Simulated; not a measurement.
# SiH4 (singlet): correlated methods under varied settings at distance H1–H2 along a hydrogen transfer = 0.693 Å

What do other methods and options give for SiH4 (singlet) at this geometry, and how long do they take?

The runs use an electronic-structure code, Gaussian basis; the settings change from run to run.

8 further runs of the same task are left out: 1 for a mislabelled method, 5 that didn't finish, 2 set aside as unsound or not needed.

## 1. What is computed

The geometry derives from fragments relaxed apart (PBE0/def2-TZVP) and kept rigid, so it is no stationary point. A hydrogen atom is moved between rigid fragments.

5 atoms, charge 0, spin multiplicity 1.

Atoms are counted from 1 here; the program's logs count them from 0.

Bond lengths: H1–H2 0.693 Å, Si3–H4 1.526 Å, Si3–H5 1.526 Å. Angles: H4–Si3–H5 91.2°.

## 2. CASCI(2,2)/6-31G

in.yaml

```yaml
crystal:
  periodic: [false, false, false]
  atoms:
    - {symbol: H, position_ang: [-2.707858, 0.054876, 0.000000]}
    - {symbol: H, position_ang: [-2.014858, 0.054876, 0.000000]}
    - {symbol: Si, position_ang: [0.117142, 0.054876, 0.000000]}
    - {symbol: H, position_ang: [0.729322, -0.819409, 1.090012]}
    - {symbol: H, position_ang: [0.729322, -0.819409, -1.090012]}
basis:
  gaussian: {orbitals: 6-31G, point_charges: [{charge: -1.00, position_ang: [5.584, -0.558, 0.631]}]}
correlation: {active_space: {window: {electrons: 2, orbitals: 2}, fixed_orbitals: true, states: [{multiplicity: 1, weights: [1, 1]}], root: 1}}
output: {forces: true}
```

On the command line:

```sh
$ dft run in.yaml --threads 1 --pin off --events-out ev --progress --plain --max-ram 2393MiB
```

The program printed:

```text
Functional definition: HF
  name "HF"
  cite "Fock, Z. Phys. 61, 126 (1930) doi:10.1007/BF01340294"
  parent pbe
  exchange = exact_x
  correlation = 0
445 factors; integrals over basis functions are off by at most 9.1e-8 eV
mean field evaluation 1: about -7920.3936 eV, gradient 7.4e0 eV
mean field evaluation 2: about -7920.3929 eV, gradient 7.4e0 eV
mean field evaluation 4: about -7920.7238 eV, gradient 3.2e-1 eV
mean field evaluation 8: about -7920.7250 eV, gradient 9.5e-7 eV
mean field -7920.72499065 eV, -291.0812745462 hartree, gradient 2.8e-6 eV, S^2 0.000000; 0 other end points of the search recorded, 0 dependent functions left out
reference -7920.72499065 eV, -291.0812745462 hartree; 9, 9 occupied and 12, 12 virtual orbitals, 445 factors
state -7920.81401140 eV, -291.0845459982 hartree
state -7917.95963382 eV, -290.9796495572 hartree
the calculation of the forces begins
Total energy: -7917.95963382 eV, -290.9796495572 hartree
Atom 0 at    -2.707858     0.054876     0.000000 Å, force    -2.123086     0.099799     0.000406 eV/Å
Atom 1 at    -2.014858     0.054876     0.000000 Å, force     0.832503    -0.007366     0.000265 eV/Å
Atom 2 at     0.117142     0.054876     0.000000 Å, force     2.264912    -1.968196     0.019765 eV/Å
Atom 3 at     0.729322    -0.819409     1.090012 Å, force    -0.491186     0.951128     0.999553 eV/Å
Atom 4 at     0.729322    -0.819409    -1.090012 Å, force    -0.484781     0.930774    -1.021693 eV/Å
Dipole moment:    -0.052930     0.040515     0.015173 e Å
```

Wall time 0.21 s (1 thread of Intel Xeon 6975P-C, shared host).

From the report: 4 determinants; active occupations (of the averaged states) 1.49, 0.51.

## 3. NEVPT2(4,4)/def2-mTZVP

in.yaml

```yaml
crystal:
  periodic: [false, false, false]
  atoms:
    - {symbol: H, position_ang: [-2.707858, 0.054876, 0.000000]}
    - {symbol: H, position_ang: [-2.014858, 0.054876, 0.000000]}
    - {symbol: Si, position_ang: [0.117142, 0.054876, 0.000000]}
    - {symbol: H, position_ang: [0.729322, -0.819409, 1.090012]}
    - {symbol: H, position_ang: [0.729322, -0.819409, -1.090012]}
basis:
  gaussian: {orbitals: def2-mTZVP}
correlation: {method: sc_nevpt2, electrons: outside_noble_gas, active_space: {window: {electrons: 4, orbitals: 4}}}
output: {forces: true}
```

Same command.

The program printed, cut to the lines that bear on the results:

```text
Functional definition: HF
  name "HF"
  cite "Fock, Z. Phys. 61, 126 (1930) doi:10.1007/BF01340294"
  parent pbe
[...]
329 factors; integrals over basis functions are off by at most 1.8e-3 eV
[...]
mean field -7921.96216132 eV, -291.1267397298 hartree, gradient 3.2e-6 eV, S^2 0.000000; 0 other end points of the search recorded, 0 dependent functions left out; unrestricted orbitals would lower it
reference -7921.96216132 eV, -291.1267397298 hartree; 9, 9 occupied and 25, 25 virtual orbitals, 329 factors
state -7922.92451666 eV, -291.1621056361 hartree
state -7922.92451666 eV, -291.1621056361 hartree; corrected -7924.55988324 eV, -291.2222042493 hartree
state -7922.82644344 eV, -291.1585015119 hartree
state -7922.82644344 eV, -291.1585015119 hartree; corrected -7924.53485980 eV, -291.2212846549 hartree
state -7922.92451666 eV, -291.1621056361 hartree; corrected -7924.55988324 eV, -291.2222042493 hartree
[...]
Total energy: -7924.55988324 eV, -291.2222042493 hartree
Atom 0 at    -2.707858     0.054876     0.000000 Å, force    -2.783407    -0.206543     0.000000 eV/Å
Atom 1 at    -2.014858     0.054876     0.000000 Å, force     1.863389     0.037632    -0.000000 eV/Å
Atom 2 at     0.117142     0.054876     0.000000 Å, force     1.490850     0.175745     0.000000 eV/Å
Atom 3 at     0.729322    -0.819409     1.090012 Å, force    -0.285416    -0.003417    -0.012653 eV/Å
Atom 4 at     0.729322    -0.819409    -1.090012 Å, force    -0.285416    -0.003417     0.012653 eV/Å
Dipole moment:    -0.087194    -0.028484    -0.000000 e Å
```

Run time: 0.57 s. Hardware: 1 thread of Intel Xeon 6975P-C, shared host.

From the report: 36 determinants; active occupations 1.98, 1.93, 0.07, 0.02.

## 4. CCSDT(Q)/B on UHF/6-31G

Changes to in.yaml since step 3:

```diff
@@ -9,4 +9,5 @@
 basis:
-  gaussian: {orbitals: def2-mTZVP}
-correlation: {method: sc_nevpt2, electrons: outside_noble_gas, active_space: {window: {electrons: 4, orbitals: 4}}}
-output: {forces: true}
+  gaussian: {orbitals: 6-31G}
+magnetization: {spin_polarized: true, initial_magnetization: 0}
+hamiltonian: {pseudopotentials: {relativity: scalar}}
+correlation: {method: ccsdt_q_b, electrons: all}
```

Same command.

The program printed, cut to the lines that bear on the results:

```text
Functional definition: HF
  name "HF"
  cite "Fock, Z. Phys. 61, 126 (1930) doi:10.1007/BF01340294"
  parent pbe
[...]
445 factors; integrals over basis functions are off by at most 9.1e-8 eV
[...]
mean field -7935.53092986 eV, -291.6253827764 hartree, gradient 1.3e-6 eV, S^2 0.250383; 5 other end points of the search recorded, 0 dependent functions left out
determinant -7935.53092986 eV, -291.6253827764 hartree, with singles and doubles -7938.01415960 eV, -291.7166397860 hartree
determinant -7934.05425375 eV, -291.5711159302 hartree, with singles and doubles -7936.69506521 eV, -291.6681639614 hartree
determinant -7935.49852639 eV, -291.6241919707 hartree, with singles and doubles -7938.02990298 eV, -291.7172183444 hartree
determinant -7935.53092986 eV, -291.6253827764 hartree, with singles and doubles -7938.02617258 eV, -291.7170812548 hartree
determinant -7935.49852639 eV, -291.6241919707 hartree, with singles and doubles -7938.02971084 eV, -291.7172112835 hartree
reference -7935.49852639 eV, -291.6241919707 hartree; 9, 9 occupied and 12, 12 virtual orbitals, 445 factors
second order -1.81826541 eV of doubles, -0.00000000 eV of singles
cycle   1  -2.27753782 eV  change   -4.6e-1 eV  update   6.3e-2
[...]
cycle  14  -2.56275938 eV  change    1.5e-6 eV  update   1.0e-6
perturbative correction -0.00160664 eV, -0.0000590431 hartree
Total energy: -7938.06289241 eV, -291.7184306839 hartree
Relativity: scalar
```

It took 7.5 s on 1 thread of Intel Xeon 6975P-C, shared host; peak memory 0.34 GiB.

From the report: ⟨S²⟩ of the determinant 0.000 (pure singlet: 0.00); correlation -2.5644 eV; T1 0.007; largest double amplitude 0.11.

## 5. CCSDT(Q)/B on UHF/def2-mTZVP

Changes to in.yaml since step 4:

```diff
@@ -9,5 +9,7 @@
 basis:
-  gaussian: {orbitals: 6-31G}
+  gaussian: {orbitals: def2-mTZVP}
 magnetization: {spin_polarized: true, initial_magnetization: 0}
 hamiltonian: {pseudopotentials: {relativity: scalar}}
-correlation: {method: ccsdt_q_b, electrons: all}
+correlation: {method: ccsdt_q_b, electrons: outside_noble_gas, diis_vectors: 4}
+accuracy: high
+output: {forces: true}
```

Launched as before.

The program printed, cut to the lines that bear on the results:

```text
Functional definition: HF
  name "HF"
  cite "Fock, Z. Phys. 61, 126 (1930) doi:10.1007/BF01340294"
  parent pbe
[...]
616 factors; integrals over basis functions are off by at most 3.9e-9 eV
[...]
mean field -7936.80515063 eV, -291.6722095257 hartree, gradient 9.5e-9 eV, S^2 0.283973; 5 other end points of the search recorded, 0 dependent functions left out
determinant -7936.80515063 eV, -291.6722095257 hartree, with singles and doubles -7939.98678369 eV, -291.7891323843 hartree
determinant -7935.22912393 eV, -291.6142916131 hartree, with singles and doubles -7938.36851984 eV, -291.7296622848 hartree
determinant -7936.76083775 eV, -291.6705810577 hartree, with singles and doubles -7940.00843404 eV, -291.7899280198 hartree
determinant -7936.80515063 eV, -291.6722095257 hartree, with singles and doubles -7939.99633197 eV, -291.7894832770 hartree
[...]
reference -7936.76083775 eV, -291.6705810577 hartree; 4, 4 occupied and 25, 25 virtual orbitals, 616 factors
second order -2.41073931 eV of doubles, -0.00000000 eV of singles
cycle   1  -2.95217796 eV  change   -5.4e-1 eV  update   6.9e-2
[...]
cycle  31  -3.32030341 eV  change  -1.5e-10 eV  update  5.8e-10
perturbative correction -0.00159218 eV, -0.0000585115 hartree
[...]
Total energy: -7940.08273334 eV, -291.7926584690 hartree
Relativity: scalar
Atom 0 at    -2.707858     0.054876     0.000000 Å, force    -2.633090    -0.204121    -0.000000 eV/Å
Atom 1 at    -2.014858     0.054876     0.000000 Å, force     1.754050     0.043421     0.000000 eV/Å
Atom 2 at     0.117142     0.054876     0.000000 Å, force     1.215241     0.471285     0.000000 eV/Å
Atom 3 at     0.729322    -0.819409     1.090012 Å, force    -0.168100    -0.155292     0.126827 eV/Å
Atom 4 at     0.729322    -0.819409    -1.090012 Å, force    -0.168100    -0.155292    -0.126827 eV/Å
Dipole moment:    -0.084473    -0.030408     0.000000 e Å
```

Wall time 37 s (1 thread of Intel Xeon 6975P-C, shared host); peak memory 0.77 GiB.

From the report: ⟨S²⟩ of the determinant 0.000 (pure singlet: 0.00); correlation -3.3219 eV; T1 0.014; largest double amplitude 0.10.

## 6. All runs side by side

| level | correlated | functions | energy (eV) | time |
| --- | --- | --- | --- | --- |
| CASCI(2,2)/6-31G (excited root 1 of an average, beside a point charge) |  | 21 | -7917.9596 | 0.21 s |
| NEVPT2(4,4)/def2-mTZVP | outside noble gas | 34 | -7924.5599 | 0.57 s |
| CCSDT(Q)/B on UHF/6-31G (relativity set) | all | 21 | -7938.0629 | 7.5 s |
| CCSDT(Q)/B on UHF/def2-mTZVP (relativity set) | outside noble gas | 34 | -7940.0827 | 37 s |

## 7. Summary of results

| quantity | value |
| --- | --- |
| runs | 4 |
| quickest | CASCI(2,2)/6-31G (excited root 1 of an average, beside a point charge), 0.21 s |
| slowest | CCSDT(Q)/B on UHF/def2-mTZVP (relativity set), 37 s |

What this shows: Total energies in different bases, with other cores or another treatment of relativity can't be set against each other. CCSDT(Q)/B on UHF/def2-mTZVP (relativity set) took 174 times as long as CASCI(2,2)/6-31G (excited root 1 of an average, beside a point charge); the jobs differ in more than the method.
